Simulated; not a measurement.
In PBE+D3(BJ) (plane waves, PAW), Cr in the bcc (W type) structure (Im-3m) relaxes to a = 2.832 Å.

Electronic character: metallic (no gap). The magnetic state found is antiferromagnetic.

Measured, for comparison: a (Å) 2.877 [static lattice; 0 K; as given in H. Levämäki, M. P. J. Punkkinen, K. Kokko et al., Physical Review B (2014), arXiv:1402.3671] against 2.832. The calculation is for a static lattice.

Symmetry was held in the PBE+D3(BJ) relaxation, as lowered by the spin order. The final state is antiferromagnetic, chosen from 4 collinear starts compared on coarse meshes (ties went to the first, and starts can fall back to one state), not a proven ground state. Textbook magnetic order: a spin-density-wave antiferromagnet. The pairwise dispersion correction was not fitted to metals.

Potentials: the earlier of the program's two PAW sets.
